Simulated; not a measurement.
With plane-wave PAW LDA, Rh in the fcc (Cu type) structure (Fm-3m) relaxes to a = 3.754 Å. Rh has 12 nearest neighbours from 2.65 Å (cuboctahedral).

Electronic character: metallic (no gap).

The bulk modulus is 317 GPa. The relaxed-ion elastic constants in GPa are C11 = 499, C12 = 226, C44 = 221. The elastic constants imply a Debye temperature near 525 K.

Measured, for comparison: a (Å) 3.794 [static lattice; 0 K; as given in Daniel Mejia-Rodriguez, S. B. Trickey, Physical review. B. (2018), arXiv:1807.09216] against 3.754; B₀ (GPa) 271 [static lattice; 0 K; as given in H. Levämäki, M. P. J. Punkkinen, K. Kokko et al., Physical Review B (2014), arXiv:1402.3671] against 317; C11 (GPa) 413 [temperature not stated; as given in Michael J. Mehl, Dimitrios A. Papaconstantopoulos, Physical review. B, Condensed matter (1996), arXiv:mtrl-th/9602003] against 499. The calculation is for a static lattice.

The cell was relaxed with LDA under the symmetry of its start. The run is not spin-polarised. As this level gives no gap, shear constants depend on the k-mesh and smearing (Fermi–Dirac, 0.1 eV here). On the denser mesh and wider smearing of the elastic run this cell carries a stress of 0.4 GPa. Spin–orbit coupling is left out wherever it is not named.

Potentials: the earlier of the program's two PAW sets. The files were generated under PBE; for other functionals the program regenerates the frozen cores, and for LDA and PBEsol the local potential too.
